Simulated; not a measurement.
**SnSe: computed property card**

SnSe:
```yaml
crystal:
  lattice:
    - [8.18425, 0.00000, 0.00000]
    - [0.00000, 4.12618, 0.00000]
    - [0.00000, 0.00000, 6.09431]
  atoms:
    - { symbol: Sn, position: [0.60402, 0.25000, 0.68654] }
    - { symbol: Sn, position: [0.10402, 0.25000, 0.81346] }
    - { symbol: Sn, position: [0.39598, 0.75000, 0.31346] }
    - { symbol: Sn, position: [0.89598, 0.75000, 0.18654] }
    - { symbol: Se, position: [0.66383, 0.25000, 0.13323] }
    - { symbol: Se, position: [0.16383, 0.25000, 0.36677] }
    - { symbol: Se, position: [0.33617, 0.75000, 0.86677] }
    - { symbol: Se, position: [0.83617, 0.75000, 0.63323] }
```

Space group Pnma (No. 62); conventional cell a = 8.184 Å, b = 4.126 Å, c = 6.094 Å, α = β = γ = 90.00°.

Method: PBEsol in a plane-wave PAW code. Geometry: relaxed at this level of theory. Other levels are named where they apply.

### Cell and energy

```
Property                                                       Value
-----------------------------------------------------  -------------
Volume per atom                                             25.73 Å³
Density                                                   6.38 g/cm³
Formation energy from the elements (no fitted shifts)  -0.44 eV/atom
```

### Electronic structure

```
Item                                                                                                        Value
------------------------------------  ---------------------------------------------------------------------------
Electronic character                  no gap, with almost no states at the Fermi level (zero-gap or semimetallic)
Density of states at the Fermi level                                 0.00 states/eV per atom (mean over ±0.08 eV)
HSE06 gap on the PBEsol cell              0.33 eV (a hybrid on a coarse mesh can open a false gap in a semimetal)
Gap with spin–orbit coupling                                                                      none (metallic)
```

### Mechanics

```
Property                                                                                                                                           Value
--------------------------------------------  ----------------------------------------------------------------------------------------------------------
Bulk modulus (Birch–Murnaghan fit)                                                                                                              38.6 GPa
Pressure derivative B′                                                                                                                               7.5
Elastic constants (relaxed ions, GPa)         C11 = 51.0, C22 = 75.0, C33 = 89.5, C12 = 32.7, C13 = 19.0, C23 = 26.7, C44 = 22.6, C55 = 23.2, C66 = 47.3
Mechanical stability                                                                                              stable (all eigenvalues of C positive)
Hill bulk and shear moduli                                                                                                             40.2 and 25.7 GPa
Young's modulus                                                                                                                                 63.6 GPa
Poisson's ratio                                                                                                                                     0.24
Debye temperature from the elastic constants                                                                                                       225 K
```

Measured values beside these (the calculation is for a static lattice, so differences also hold thermal and zero-point effects unless the basis says static lattice):

| quantity | measured | PBEsol | basis and source |
|---|---|---|---|
| gap (eV) | 0.91 | 0.00 (0.00 with spin–orbit coupling) | compiled measured gap; kind and temperature not stated; temperature not stated; as given in Manish Kothakonda, Aaron D. Kaplan, Eric B. Isaacs et al., ACS Materials Au (2022), arXiv:2208.02841 |

Symmetry was held in the PBEsol relaxation. The volume moved by 32 % from the start of the relaxation. As this level gives no gap, shear constants depend on the k-mesh and smearing (Fermi–Dirac, 0.1 eV here). The references are the lowest solids computed at this level, not always the standard phases. Scalar-relativistic: spin–orbit coupling is off unless named, which matters more the heavier the elements.

Potentials: the later of the program's two PAW sets.
